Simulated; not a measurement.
# AlPH (doublet): correlated methods under varied settings at distance Al1–P2 = 4.048 Å

Aim: run AlPH (doublet) at one geometry under a spread of methods and options, and see what each costs and gives.

Method: the settings change from run to run; program: unnamed code, Gaussian basis.

24 further runs of the same task are left out: 22 that didn't finish, 2 set aside as unsound or not needed.

### 1 The system

The geometry derives from a PBE0/def2-TZVP stationary point (not a proven minimum). One bond is set to the value named and the two fragments are kept rigid.

3 atoms, charge 0, spin multiplicity 2.

Atoms are counted from 1 here; the program's logs count them from 0.

Bond lengths: Al1–H3 1.581 Å.

Coordinates:

```xyz
3

Al    0.00000    0.00000    0.82220
P     0.00000    0.00000   -3.22580
H     0.00000    0.00000    2.40360
```

### 2 CASSCF(3,6)/6-31G

in.yaml

```yaml
crystal:
  periodic: [false, false, false]
  atoms:
    - {symbol: Al, position_ang: [0.000000, 0.000000, 0.822200]}
    - {symbol: P, position_ang: [0.000000, 0.000000, -3.225800]}
    - {symbol: H, position_ang: [0.000000, 0.000000, 2.403600]}
basis:
  gaussian: {orbitals: 6-31G, point_charges: [{charge: -0.50, position_ang: [3.287, 0.303, 0.831]}]}
magnetization: {spin_polarized: false, initial_magnetization: 1}
correlation: {active_space: {window: {electrons: 3, orbitals: 6}, states: [{multiplicity: 2, weights: [0.5, 0.5]}], root: 0}}
```

Run with:

```sh
$ dft run in.yaml --threads 1 --pin off --events-out ev --progress --plain --max-ram 2393MiB
```

Output:

```text
Functional definition: HF
  name "HF"
  cite "Fock, Z. Phys. 61, 126 (1930) doi:10.1007/BF01340294"
  parent pbe
  exchange = exact_x
  correlation = 0
534 factors; integrals over basis functions are off by at most 9.3e-8 eV
mean field evaluation 1: about -15859.2845 eV, gradient 2.3e1 eV
mean field evaluation 2: about -15859.2847 eV, gradient 2.3e1 eV
mean field evaluation 4: about -15864.4747 eV, gradient 6.0e0 eV
mean field evaluation 8: about -15865.3256 eV, gradient 2.2e-1 eV
mean field evaluation 16: about -15865.3161 eV, gradient 1.5e-1 eV
mean field evaluation 32: about -15865.3265 eV, gradient 1.4e-2 eV
mean field evaluation 64: about -15865.3033 eV, gradient 1.4e-1 eV
mean field evaluation 96: about -15865.3237 eV, gradient 3.9e-1 eV
mean field evaluation 128: about -15864.8078 eV, gradient 2.8e0 eV
mean field evaluation 160: about -15865.3265 eV, gradient 1.5e-2 eV
mean field -15865.32655902 eV, -583.0399971395 hartree, gradient 6.5e-6 eV, S^2 0.750000; 16 other end points of the search recorded, 0 dependent functions left out
reference -15865.32655902 eV, -583.0399971395 hartree; 15, 14 occupied and 13, 14 virtual orbitals, 534 factors
state -15865.93346170 eV, -583.0623004014 hartree
state -15865.67451127 eV, -583.0527841488 hartree
Total energy: -15865.93346170 eV, -583.0623004014 hartree
```

Run time: 1.4 s. Hardware: 1 thread of Arm Neoverse V1, shared host.

From the report: 90 determinants; active occupations (of the averaged states) 1.91, 0.50, 0.50, 0.04, 0.04, 0.01.

### 3 CASSCF(5,3)/6-31G

in.yaml

```yaml
crystal:
  periodic: [false, false, false]
  atoms:
    - {symbol: Al, position_ang: [0.000000, 0.000000, 0.822200]}
    - {symbol: P, position_ang: [0.000000, 0.000000, -3.225800]}
    - {symbol: H, position_ang: [0.000000, 0.000000, 2.403600]}
basis:
  gaussian: {orbitals: 6-31G, fitting: {mean_field: def2-universal-jkfit}, point_charges: [{charge: -1.00, position_ang: [3.569, 0.628, -0.270]}]}
magnetization: {spin_polarized: false, initial_magnetization: 1}
correlation: {active_space: {window: {electrons: 5, orbitals: 3}}}
```

Same command.

Output:

```text
Functional definition: HF
  name "HF"
  cite "Fock, Z. Phys. 61, 126 (1930) doi:10.1007/BF01340294"
  parent pbe
  exchange = exact_x
  correlation = 0
274 factors; integrals over basis functions are off by at most 9.7e-2 eV
mean field evaluation 1: about -15859.7488 eV, gradient 2.2e1 eV
mean field evaluation 2: about -15849.9598 eV, gradient 3.3e1 eV
mean field evaluation 4: about -15865.2682 eV, gradient 2.7e0 eV
mean field evaluation 8: about -15865.4277 eV, gradient 1.4e-3 eV
mean field evaluation 16: about -15865.4077 eV, gradient 5.4e-1 eV
mean field evaluation 32: about -15865.1979 eV, gradient 3.7e-1 eV
mean field evaluation 64: about -15865.2936 eV, gradient 2.7e0 eV
mean field evaluation 96: about -15857.8577 eV, gradient 3.0e1 eV
mean field -15865.42772615 eV, -583.0437149627 hartree, gradient 9.6e-7 eV, S^2 0.750000; 16 other end points of the search recorded, 0 dependent functions left out
reference -15865.42772615 eV, -583.0437149627 hartree; 15, 14 occupied and 13, 14 virtual orbitals, 274 factors
state -15865.42772615 eV, -583.0437149627 hartree
Total energy: -15865.42772615 eV, -583.0437149627 hartree
```

It took 1 s on 1 thread of Arm Neoverse V1, shared host.

From the report: 3 determinants; active occupations 2.00, 2.00, 1.00. With so small a space the active step adds no correlation: the energy is the mean field's.

### 4 CCSD(T) on ROHF/6-31G

in.yaml

```yaml
crystal:
  periodic: [false, false, false]
  atoms:
    - {symbol: Al, position_ang: [0.000000, 0.000000, 0.822200]}
    - {symbol: P, position_ang: [0.000000, 0.000000, -3.225800]}
    - {symbol: H, position_ang: [0.000000, 0.000000, 2.403600]}
basis:
  gaussian: {orbitals: 6-31G}
magnetization: {spin_polarized: false, initial_magnetization: 1}
correlation: {method: ccsd_t, electrons: valence}
accuracy: high
```

Same command.

Output:

```text
Functional definition: HF
  name "HF"
  cite "Fock, Z. Phys. 61, 126 (1930) doi:10.1007/BF01340294"
  parent pbe
  exchange = exact_x
  correlation = 0
551 factors; integrals over basis functions are off by at most 3.4e-9 eV
mean field evaluation 1: about -15861.3566 eV, gradient 1.8e1 eV
mean field evaluation 2: about -15861.3574 eV, gradient 1.8e1 eV
mean field evaluation 4: about -15864.2484 eV, gradient 7.1e0 eV
mean field evaluation 8: about -15864.9933 eV, gradient 2.1e-1 eV
mean field evaluation 16: about -15864.9941 eV, gradient 2.0e-8 eV
mean field evaluation 32: about -15861.4601 eV, gradient 1.4e-8 eV
mean field evaluation 64: about -15864.5199 eV, gradient 2.9e-4 eV
mean field evaluation 96: about -15861.6338 eV, gradient 1.2e0 eV
mean field evaluation 128: about -15864.9928 eV, gradient 1.7e-1 eV
mean field evaluation 160: about -15864.5199 eV, gradient 5.0e-6 eV
mean field evaluation 192: about -15864.7294 eV, gradient 2.4e-6 eV
mean field evaluation 224: about -15861.5397 eV, gradient 3.7e-1 eV
mean field evaluation 256: about -15861.5562 eV, gradient 1.5e-1 eV
mean field evaluation 288: about -15861.5487 eV, gradient 1.7e-1 eV
mean field evaluation 320: about -15861.5638 eV, gradient 3.0e-1 eV
mean field evaluation 352: about -15864.7294 eV, gradient 1.7e-4 eV
mean field evaluation 384: about -15864.5197 eV, gradient 1.1e-1 eV
mean field evaluation 416: about -15864.7294 eV, gradient 2.9e-2 eV
mean field evaluation 448: about -15861.0946 eV, gradient 1.2e0 eV
mean field evaluation 480: about -15861.5590 eV, gradient 2.2e-1 eV
mean field evaluation 512: about -15861.5567 eV, gradient 1.6e-1 eV
mean field evaluation 544: about -15861.5466 eV, gradient 2.1e-1 eV
mean field evaluation 576: about -15861.5750 eV, gradient 4.3e-1 eV
mean field evaluation 608: about -15861.7709 eV, gradient 2.4e0 eV
mean field evaluation 640: about -15861.5505 eV, gradient 1.3e-1 eV
mean field -15864.99406672 eV, -583.0277782726 hartree, gradient 2.0e-8 eV, S^2 0.750000; 16 other end points of the search recorded, 0 dependent functions left out
mean field evaluation 672: about -15864.9891 eV, gradient 4.7e-1 eV
mean field evaluation 704: about -15864.9981 eV, gradient 2.9e-2 eV
mean field evaluation 736: about -15866.0174 eV, gradient 1.6e-8 eV
mean field evaluation 768: about -15866.0173 eV, gradient 1.2e-2 eV
mean field evaluation 800: about -15865.9952 eV, gradient 6.1e-2 eV
mean field evaluation 832: about -15865.9902 eV, gradient 2.9e-5 eV
mean field evaluation 864: about -15864.0379 eV, gradient 6.0e-1 eV
mean field evaluation 896: about -15866.0005 eV, gradient 6.4e-2 eV
mean field evaluation 928: about -15866.0173 eV, gradient 2.3e-2 eV
mean field evaluation 960: about -15865.9955 eV, gradient 1.2e-1 eV
mean field evaluation 992: about -15866.0174 eV, gradient 1.6e-8 eV
determinant -15864.99406672 eV, -583.0277782726 hartree, with singles and doubles -15867.13030175 eV, -583.1062834622 hartree
determinant -15864.72936845 eV, -583.0180507908 hartree, with singles and doubles -15866.90952550 eV, -583.0981700845 hartree
determinant -15864.51991733 eV, -583.0103536040 hartree, with singles and doubles -15866.68715452 eV, -583.0899981017 hartree
determinant -15861.46007553 eV, -582.8979064920 hartree, with singles and doubles -15865.25882157 eV, -583.0375078342 hartree
determinant -15864.99406672 eV, -583.0277782726 hartree, with singles and doubles -15867.19578072 eV, -583.1086897698 hartree
determinant -15864.72936845 eV, -583.0180507908 hartree, with singles and doubles -15867.00931430 eV, -583.1018372552 hartree
determinant -15864.51991733 eV, -583.0103536040 hartree, with singles and doubles -15867.02869206 eV, -583.1025493750 hartree
unrestricted determinant -15866.26526272 eV, -583.0744938642 hartree, S^2 2.7107
10 core orbitals not correlated: weight in the atoms' cores, before any rotation towards them, 1.000 or more for the frozen orbitals, at most 0.000 for the correlated occupied ones
reference -15864.99406672 eV, -583.0277782726 hartree; 5, 4 occupied and 13, 14 virtual orbitals, 551 factors
second order -1.38370867 eV of doubles, -0.00185256 eV of singles
cycle   1  -2.20171335 eV  change    6.5e-7 eV  update   7.5e-6
cycle   2  -2.20171072 eV  change    2.6e-6 eV  update   7.3e-6
cycle   3  -2.20170160 eV  change    9.1e-6 eV  update   6.8e-6
cycle   4  -2.20168842 eV  change    1.3e-5 eV  update   5.7e-6
cycle   5  -2.20167903 eV  change    9.4e-6 eV  update   4.5e-6
cycle   6  -2.20167314 eV  change    5.9e-6 eV  update   3.6e-6
cycle   7  -2.20166934 eV  change    3.8e-6 eV  update   2.9e-6
cycle   8  -2.20166497 eV  change    4.4e-6 eV  update   2.6e-6
cycle   9  -2.20166524 eV  change   -2.7e-7 eV  update   2.0e-6
cycle  10  -2.20166370 eV  change    1.5e-6 eV  update   1.6e-6
cycle  11  -2.20166406 eV  change   -3.6e-7 eV  update   1.1e-6
cycle  12  -2.20166370 eV  change    3.6e-7 eV  update   1.0e-6
cycle  13  -2.20166502 eV  change   -1.3e-6 eV  update   7.0e-7
cycle  14  -2.20166566 eV  change   -6.4e-7 eV  update   4.8e-7
cycle  15  -2.20166512 eV  change    5.5e-7 eV  update   3.0e-7
cycle  16  -2.20166495 eV  change    1.6e-7 eV  update   2.4e-7
cycle  17  -2.20166481 eV  change    1.5e-7 eV  update   1.3e-7
cycle  18  -2.20166489 eV  change   -8.0e-8 eV  update   8.3e-8
cycle  19  -2.20166482 eV  change    6.7e-8 eV  update   4.7e-8
cycle  20  -2.20166474 eV  change    8.2e-8 eV  update   4.2e-7
cycle  21  -2.20166566 eV  change   -9.2e-7 eV  update   3.8e-7
cycle  22  -2.20166622 eV  change   -5.7e-7 eV  update   2.0e-7
cycle  23  -2.20166647 eV  change   -2.5e-7 eV  update   1.3e-7
cycle  24  -2.20166671 eV  change   -2.4e-7 eV  update   1.0e-7
cycle  25  -2.20166684 eV  change   -1.3e-7 eV  update   8.0e-8
cycle  26  -2.20166697 eV  change   -1.2e-7 eV  update   6.3e-8
cycle  27  -2.20166695 eV  change    1.3e-8 eV  update   4.2e-8
cycle  28  -2.20166694 eV  change    1.6e-8 eV  update   2.9e-8
cycle  29  -2.20166693 eV  change    3.5e-9 eV  update   1.8e-8
cycle  30  -2.20166693 eV  change    5.8e-9 eV  update   1.1e-8
cycle  31  -2.20166692 eV  change    5.0e-9 eV  update   8.5e-9
cycle  32  -2.20166692 eV  change   7.7e-10 eV  update   6.7e-9
cycle  33  -2.20166692 eV  change    1.6e-9 eV  update   4.5e-9
cycle  34  -2.20166692 eV  change    2.0e-9 eV  update   3.1e-9
cycle  35  -2.20166691 eV  change    3.3e-9 eV  update   2.3e-9
cycle  36  -2.20166691 eV  change    3.0e-9 eV  update   1.6e-9
cycle  37  -2.20166691 eV  change    2.0e-9 eV  update   1.2e-9
cycle  38  -2.20166691 eV  change    1.1e-9 eV  update  9.0e-10
cycle  39  -2.20166691 eV  change   2.0e-10 eV  update  6.5e-10
cycle  40  -2.20166691 eV  change   1.6e-10 eV  update  5.2e-10
perturbative correction -0.07724029 eV, -0.0028385284 hartree
WARN: the results are in doubt because among natural orbitals the method converges to other amplitudes
Total energy: -15867.27297392 eV, -583.1115265675 hartree
In doubt: among natural orbitals the method converges to other amplitudes
```

It took 6 s on 1 thread of Arm Neoverse V1, shared host.

From the report: correlation -2.2789 eV; T1 0.040; largest double amplitude 0.32. The program marks this result as in doubt; its last lines say why.

### 5 HF/def2-mTZVP

in.yaml

```yaml
crystal:
  periodic: [false, false, false]
  atoms:
    - {symbol: Al, position_ang: [0.000000, 0.000000, 0.822200]}
    - {symbol: P, position_ang: [0.000000, 0.000000, -3.225800]}
    - {symbol: H, position_ang: [0.000000, 0.000000, 2.403600]}
basis:
  gaussian: {orbitals: def2-mTZVP}
magnetization: {spin_polarized: true, initial_magnetization: 1}
hamiltonian: {xc: hf}
output: {forces: true, orbitals: {seedname: orbitals}}
```

Launched as before.

Output:

```text
Functional definition: HF
  name "HF"
  cite "Fock, Z. Phys. 61, 126 (1930) doi:10.1007/BF01340294"
  parent pbe
  exchange = exact_x
  correlation = 0
402 factors; integrals over basis functions are off by at most 6.6e-4 eV
mean field evaluation 1: about -15862.3716 eV, gradient 1.3e1 eV
mean field evaluation 2: about -15862.4266 eV, gradient 1.4e1 eV
mean field evaluation 4: about -15866.2094 eV, gradient 2.5e0 eV
mean field evaluation 8: about -15866.4080 eV, gradient 2.2e-1 eV
mean field evaluation 16: about -15866.6313 eV, gradient 1.4e0 eV
mean field evaluation 32: about -15867.6653 eV, gradient 1.1e-5 eV
mean field evaluation 64: about -15863.8016 eV, gradient 1.1e1 eV
mean field evaluation 96: about -15867.6468 eV, gradient 3.5e-2 eV
mean field evaluation 128: about -15867.6377 eV, gradient 1.8e-2 eV
mean field evaluation 160: about -15867.6429 eV, gradient 1.4e-1 eV
mean field evaluation 192: about -15867.6213 eV, gradient 2.4e-1 eV
mean field evaluation 224: about -15864.7960 eV, gradient 5.1e0 eV
mean field evaluation 256: about -15867.5115 eV, gradient 2.4e0 eV
mean field evaluation 288: about -15867.6369 eV, gradient 6.0e-2 eV
mean field evaluation 320: about -15867.6472 eV, gradient 1.3e-1 eV
mean field evaluation 352: about -15867.1580 eV, gradient 4.0e0 eV
mean field evaluation 384: about -15866.4359 eV, gradient 4.8e-2 eV
mean field evaluation 416: about -15867.4895 eV, gradient 5.0e-2 eV
mean field evaluation 448: about -15866.2926 eV, gradient 6.3e-1 eV
mean field evaluation 480: about -15866.5482 eV, gradient 3.4e-1 eV
mean field evaluation 512: about -15866.5495 eV, gradient 1.3e-1 eV
mean field -15867.66529807 eV, -583.1259442142 hartree, gradient 2.1e-8 eV, S^2 1.890860; 12 other end points of the search recorded, 0 dependent functions left out
the calculation of the forces begins
reference -15867.66529807 eV, -583.1259442142 hartree; 15, 14 occupied and 32, 33 virtual orbitals, 402 factors
WARN: the results are in doubt because the forces break the atoms' symmetry
Total energy: -15867.66529807 eV, -583.1259442142 hartree
Atom 0 at     0.000000     0.000000     0.822200 Å, force     0.023746     0.000000    -0.714721 eV/Å
Atom 1 at     0.000000     0.000000    -3.225800 Å, force    -0.006671     0.000000    -0.051156 eV/Å
Atom 2 at     0.000000     0.000000     2.403600 Å, force    -0.017075    -0.000000     0.765877 eV/Å
Dipole moment:    -0.003849     0.000000     0.113467 e Å
In doubt: the forces break the atoms' symmetry
```

It took 3 s on 1 thread of Arm Neoverse V1, shared host.

From the report: ⟨S²⟩ of the determinant 1.891 (pure doublet: 0.75). The determinant is far from a pure spin state, so its energy mixes those of several spin states (harmless only where they are near-degenerate, as at dissociation). Mind the lines of doubt at the end of the log.

### 6 MRCISD+Q(relaxed)(7,4)/6-31G

in.yaml

```yaml
crystal:
  periodic: [false, false, false]
  atoms:
    - {symbol: Al, position_ang: [0.000000, 0.000000, 0.822200]}
    - {symbol: P, position_ang: [0.000000, 0.000000, -3.225800]}
    - {symbol: H, position_ang: [0.000000, 0.000000, 2.403600]}
basis:
  gaussian: {orbitals: 6-31G}
magnetization: {spin_polarized: false, initial_magnetization: 1}
correlation: {method: fic_mrcisd_q_relaxed, electrons: outside_noble_gas, active_space: {window: {electrons: 7, orbitals: 4}, states: [{multiplicity: 2, weights: [0.5, 1]}], root: 0}}
```

Same command.

Output:

```text
Functional definition: HF
  name "HF"
  cite "Fock, Z. Phys. 61, 126 (1930) doi:10.1007/BF01340294"
  parent pbe
  exchange = exact_x
  correlation = 0
534 factors; integrals over basis functions are off by at most 9.3e-8 eV
mean field evaluation 1: about -15861.3569 eV, gradient 1.8e1 eV
mean field evaluation 2: about -15861.3573 eV, gradient 1.8e1 eV
mean field evaluation 4: about -15864.2482 eV, gradient 7.1e0 eV
mean field evaluation 8: about -15864.9933 eV, gradient 2.1e-1 eV
mean field evaluation 16: about -15861.4578 eV, gradient 3.1e-1 eV
mean field evaluation 32: about -15864.9941 eV, gradient 1.3e-6 eV
mean field evaluation 64: about -15864.6270 eV, gradient 4.5e-1 eV
mean field evaluation 96: about -15864.8596 eV, gradient 9.9e-1 eV
mean field evaluation 128: about -15864.7530 eV, gradient 2.1e-1 eV
mean field evaluation 160: about -15861.4543 eV, gradient 5.2e-1 eV
mean field -15864.99406671 eV, -583.0277782723 hartree, gradient 9.4e-6 eV, S^2 0.750000; 16 other end points of the search recorded, 0 dependent functions left out
reference -15864.99406671 eV, -583.0277782723 hartree; 15, 14 occupied and 13, 14 virtual orbitals, 534 factors
state -15864.98580023 eV, -583.0274744848 hartree
state -15864.98580023 eV, -583.0274744848 hartree
contracted CI cycle   1: correlation 0.00000000 eV, 0.0000000000 hartree, residual 7.80e0 eV
contracted CI cycle   2: correlation -1.86722720 eV, -0.0686193339 hartree, residual 1.63e0 eV
contracted CI cycle   3: correlation -1.97388211 eV, -0.0725388295 hartree, residual 5.90e-1 eV
contracted CI cycle   4: correlation -1.99130000 eV, -0.0731789251 hartree, residual 3.12e-1 eV
contracted CI cycle   5: correlation -1.99883652 eV, -0.0734558873 hartree, residual 2.98e-1 eV
contracted CI cycle   6: correlation -2.00683907 eV, -0.0737499754 hartree, residual 2.41e-1 eV
contracted CI cycle   7: correlation -2.00960849 eV, -0.0738517497 hartree, residual 1.21e-1 eV
contracted CI cycle   8: correlation -2.01016582 eV, -0.0738722314 hartree, residual 5.83e-2 eV
contracted CI cycle   9: correlation -2.01030870 eV, -0.0738774822 hartree, residual 2.77e-2 eV
contracted CI cycle  10: correlation -2.01034267 eV, -0.0738787305 hartree, residual 1.66e-2 eV
contracted CI cycle  11: correlation -2.01035738 eV, -0.0738792709 hartree, residual 9.45e-3 eV
contracted CI cycle  12: correlation -2.01036275 eV, -0.0738794682 hartree, residual 6.15e-3 eV
contracted CI cycle  13: correlation -2.01036482 eV, -0.0738795443 hartree, residual 4.74e-3 eV
contracted CI cycle  14: correlation -2.01036608 eV, -0.0738795906 hartree, residual 3.88e-3 eV
contracted CI cycle  15: correlation -2.01036673 eV, -0.0738796147 hartree, residual 2.47e-3 eV
contracted CI cycle  16: correlation -2.01036698 eV, -0.0738796240 hartree, residual 1.36e-3 eV
contracted CI cycle  17: correlation -2.01036709 eV, -0.0738796280 hartree, residual 9.89e-4 eV
contracted CI cycle  18: correlation -2.01036714 eV, -0.0738796297 hartree, residual 5.28e-4 eV
contracted CI cycle   1: correlation 0.00000000 eV, 0.0000000000 hartree, residual 7.80e0 eV
contracted CI cycle   2: correlation -1.86722720 eV, -0.0686193339 hartree, residual 1.63e0 eV
contracted CI cycle   3: correlation -1.97388211 eV, -0.0725388295 hartree, residual 5.90e-1 eV
contracted CI cycle   4: correlation -1.99130000 eV, -0.0731789251 hartree, residual 3.12e-1 eV
contracted CI cycle   5: correlation -1.99883652 eV, -0.0734558873 hartree, residual 2.98e-1 eV
contracted CI cycle   6: correlation -2.00683907 eV, -0.0737499754 hartree, residual 2.41e-1 eV
contracted CI cycle   7: correlation -2.00960849 eV, -0.0738517497 hartree, residual 1.21e-1 eV
contracted CI cycle   8: correlation -2.01016582 eV, -0.0738722314 hartree, residual 5.83e-2 eV
contracted CI cycle   9: correlation -2.01030870 eV, -0.0738774822 hartree, residual 2.77e-2 eV
contracted CI cycle  10: correlation -2.01034267 eV, -0.0738787305 hartree, residual 1.66e-2 eV
contracted CI cycle  11: correlation -2.01035738 eV, -0.0738792709 hartree, residual 9.45e-3 eV
contracted CI cycle  12: correlation -2.01036275 eV, -0.0738794682 hartree, residual 6.15e-3 eV
contracted CI cycle  13: correlation -2.01036482 eV, -0.0738795443 hartree, residual 4.74e-3 eV
contracted CI cycle  14: correlation -2.01036608 eV, -0.0738795906 hartree, residual 3.88e-3 eV
contracted CI cycle  15: correlation -2.01036673 eV, -0.0738796147 hartree, residual 2.47e-3 eV
contracted CI cycle  16: correlation -2.01036698 eV, -0.0738796240 hartree, residual 1.36e-3 eV
contracted CI cycle  17: correlation -2.01036709 eV, -0.0738796280 hartree, residual 9.89e-4 eV
contracted CI cycle  18: correlation -2.01036714 eV, -0.0738796297 hartree, residual 5.28e-4 eV
state -15864.98580023 eV, -583.0274744848 hartree; corrected -15867.21643972 eV, -583.1094489740 hartree
state -15864.98580023 eV, -583.0274744848 hartree; corrected -15867.21643972 eV, -583.1094489740 hartree
an earlier search ended where averaged states of different weights were degenerate, so these states were given the mean of their weights and the orbitals were optimised with it
WARN: 2 active orbitals are nearly empty or full. The corrections depend on them more than the energy does, and are more stable in an active space without them
Total energy: -15867.21643972 eV, -583.1094489740 hartree
```

Wall time 1.8 s (1 thread of Arm Neoverse V1, shared host).

From the report: 1 determinant; active occupations (of the averaged states) 2.00, 2.00, 1.50, 1.50. 

(Part 1 of 2 ends here.)
